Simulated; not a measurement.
# The sulfur atom (triplet): density functionals in cc-pVTZ, part 2 of 2

Gaussian basis; cc-pVTZ, all electrons in the functionals, frozen cores in the correlation of double hybrids and RPA. The steps go on from the part before.

## Step 16: HSE06 (unrestricted)

in.yaml

```yaml
crystal:
  periodic: [false, false, false]
  atoms:
    - {symbol: S, position_ang: [0.000000, 0.000000, 0.000000]}
basis:
  gaussian: {orbitals: cc-pVTZ}
magnetization: {spin_polarized: true, initial_magnetization: 2}
hamiltonian: {xc: {name: HSE06}}
```

Command:

```console
> dft run in.yaml --threads 1 --pin off --events-out ev --progress --plain --max-ram 2393MiB
```

What it wrote (excerpt; [...] marks lines left out):

```text
Functional definition: HSE06
  name "HSE06"
  cite "Heyd, Scuseria & Ernzerhof, J. Chem. Phys. 118, 8207 (2003) doi:10.1063/1.1564060"
  cite "Krukau, Vydrov, Izmaylov & Scuseria, J. Chem. Phys. 125, 224106 (2006) doi:10.1063/1.2404663"
  cite "Heyd & Scuseria, J. Chem. Phys. 120, 7274 (2004) doi:10.1063/1.1668634"
  cite "Ernzerhof & Perdew, J. Chem. Phys. 109, 3313 (1998) doi:10.1063/1.476928"
  cite "Perdew, Burke & Ernzerhof, Phys. Rev. Lett. 77, 3865 (1996) doi:10.1103/PhysRevLett.77.3865"
  parent pbe
[...]
  # The whole range is PBE's own exchange, as in plane waves. The composition of these papers is wPBEh.
[...]
284 factors; their error is unknown
15 factors; integrals over basis functions are off by at most 2.0e-5 eV
[...]
mean field -10829.39033992 eV, -397.9727545675 hartree, gradient 6.2e-6 eV, S^2 2.004773; 0 other end points of the search recorded, 0 dependent functions left out
reference -10829.39036107 eV, -397.9727553450 hartree; 9, 7 occupied and 25, 27 virtual orbitals, 284 factors
Total energy: -10829.39036107 eV, -397.9727553450 hartree
```

Wall time 0.39 s (1 thread of Arm Neoverse V2, shared host).

From the report: ⟨S²⟩ of the determinant 2.005 (pure triplet: 2.00).

## Step 17: B2PLYP (unrestricted)

in.yaml: that of step 16 with these lines changed.

```diff
@@ -7,2 +7,3 @@
 magnetization: {spin_polarized: true, initial_magnetization: 2}
-hamiltonian: {xc: {name: HSE06}}
+hamiltonian: {xc: {name: B2PLYP}}
+correlation: {electrons: outside_noble_gas}
```

Same command.

What it wrote (excerpt; [...] marks lines left out):

```text
Functional definition: B2PLYP
  name "B2PLYP"
  cite "Grimme, J. Chem. Phys. 124, 034108 (2006) doi:10.1063/1.2148954"
  cite "Becke, Phys. Rev. A 38, 3098 (1988) doi:10.1103/PhysRevA.38.3098"
  cite "Lee, Yang & Parr, Phys. Rev. B 37, 785 (1988) doi:10.1103/PhysRevB.37.785"
[...]
191 factors; integrals over basis functions are off by at most 9.2e-5 eV
[...]
mean field -10829.00152129 eV, -397.9584657464 hartree, gradient 1.0e-6 eV, S^2 2.005935; 0 other end points of the search recorded, 0 dependent functions left out
5 core orbitals not correlated: weight in the atoms' cores, before any rotation towards them, 1.000 or more for the frozen orbitals, at most 0.000 for the correlated occupied ones
reference -10829.00161107 eV, -397.9584690457 hartree; 4, 2 occupied and 25, 27 virtual orbitals, 191 factors
second order -3.91757131 eV of doubles, -0.00000000 eV of singles
Total energy: -10830.05935532 eV, -397.9973404301 hartree
```

Wall time 0.36 s (1 thread of Arm Neoverse V2, shared host).

From the report: ⟨S²⟩ of the determinant 2.006 (pure triplet: 2.00).

## Step 18: PBE-QIDH (unrestricted)

in.yaml: that of step 17 with these lines changed.

```diff
@@ -7,3 +7,3 @@
 magnetization: {spin_polarized: true, initial_magnetization: 2}
-hamiltonian: {xc: {name: B2PLYP}}
+hamiltonian: {xc: {name: PBE-QIDH}}
 correlation: {electrons: outside_noble_gas}
```

The command is unchanged.

What it wrote (excerpt; [...] marks lines left out):

```text
Functional definition: PBE-QIDH
  name "PBE-QIDH"
  cite "Brémond, Sancho-García, Pérez-Jiménez & Adamo, J. Chem. Phys. 141, 031101 (2014) doi:10.1063/1.4890314"
  cite "Perdew, Burke & Ernzerhof, Phys. Rev. Lett. 77, 3865 (1996) doi:10.1103/PhysRevLett.77.3865"
[...]
191 factors; integrals over basis functions are off by at most 9.2e-5 eV
[...]
mean field -10826.09484116 eV, -397.8516472219 hartree, gradient 5.8e-6 eV, S^2 2.007852; 0 other end points of the search recorded, 0 dependent functions left out
5 core orbitals not correlated: weight in the atoms' cores, before any rotation towards them, 1.000 or more for the frozen orbitals, at most 0.000 for the correlated occupied ones
reference -10826.09484771 eV, -397.8516474628 hartree; 4, 2 occupied and 25, 27 virtual orbitals, 191 factors
second order -3.61480911 eV of doubles, -0.00000000 eV of singles
Total energy: -10827.29978408 eV, -397.8959280577 hartree
```

It took 0.33 s on 1 thread of Arm Neoverse V2, shared host.

From the report: ⟨S²⟩ of the determinant 2.008 (pure triplet: 2.00).

## Step 19: RPA-PBE

in.yaml

```yaml
crystal:
  periodic: [false, false, false]
  atoms:
    - {symbol: S, position_ang: [0.000000, 0.000000, 0.000000]}
basis:
  gaussian: {orbitals: cc-pVTZ}
magnetization: {spin_polarized: true, initial_magnetization: 2}
hamiltonian: {xc: {name: PBE}}
correlation: {method: rpa, electrons: outside_noble_gas}
```

The command is unchanged.

What it wrote (excerpt; [...] marks lines left out):

```text
Functional definition: PBE
  name "PBE"
  cite "Perdew, Burke & Ernzerhof, Phys. Rev. Lett. 77, 3865 (1996) doi:10.1103/PhysRevLett.77.3865"
  parent pbe
[...]
191 factors; integrals over basis functions are off by at most 9.2e-5 eV
[...]
mean field -10828.60977131 eV, -397.9440692002 hartree, gradient 2.3e-7 eV, S^2 2.003670; 4 other end points of the search recorded, 0 dependent functions left out
5 core orbitals not correlated: weight in the atoms' cores, before any rotation towards them, 1.000 or more for the frozen orbitals, at most 0.000 for the correlated occupied ones
reference -10816.58716490 eV, -397.5022465641 hartree; 4, 2 occupied and 25, 27 virtual orbitals, 191 factors
Total energy: -10822.92090369 eV, -397.7350071712 hartree
```

Run time: 0.84 s. Hardware: 1 thread of Arm Neoverse V2, shared host.

From the report: ⟨S²⟩ of the determinant 2.004 (pure triplet: 2.00).

## Step 20: Side by side

| functional | energy (eV) | ⟨S²⟩ | time |
| --- | --- | --- | --- |
| SPW92 | -10795.4928 | 2.002 | 0.33 s |
| PBE | -10828.6098 | 2.004 | 0.6 s |
| BLYP | -10833.4460 | 2.003 | 0.6 s |
| revPBE | -10831.4177 | 2.004 | 0.6 s |
| r2SCAN | -10832.5683 | 2.007 | 1.2 s |
| B97M-V | -10830.4825 | 2.005 | 2.1 s |
| PBE0 | -10829.5922 | 2.005 | 0.27 s |
| B3LYP | -10833.9056 | 2.004 | 0.3 s |
| r2SCANh | -10832.5716 | 2.007 | 0.88 s |
| r2SCAN0 | -10832.5786 | 2.007 | 0.84 s |
| BHLYP | -10833.6142 | 2.005 | 0.33 s |
| CAM-B3LYP | -10833.7538 | 2.004 | 0.36 s |
| wB97X-V | -10831.6179 | 2.004 | 0.88 s |
| wB97M-V | -10832.7935 | 2.003 | 0.96 s |
| HSE06 | -10829.3904 | 2.005 | 0.39 s |
| B2PLYP | -10830.0594 | 2.006 | 0.36 s |
| PBE-QIDH | -10827.2998 | 2.008 | 0.33 s |
| RPA-PBE | -10822.9209 | 2.004 | 0.84 s |

Orbital levels of the runs that wrote orbitals: PBE HOMO -6.07, LUMO -5.57 eV; PBE0 HOMO -7.37, LUMO -4.30 eV; wB97M-V HOMO -9.57, LUMO -2.24 eV.

## Step 21: Results

What follows sums up all 2 parts.

```
                quantity                      value
spread of total energies                    38.4 eV
       quickest, slowest  PBE0 0.27 s, B97M-V 2.1 s
```

In words: Total energies of different functionals can't be ranked; only differences within one functional count. These atomic energies are the zero for atomisation energies at the same level.
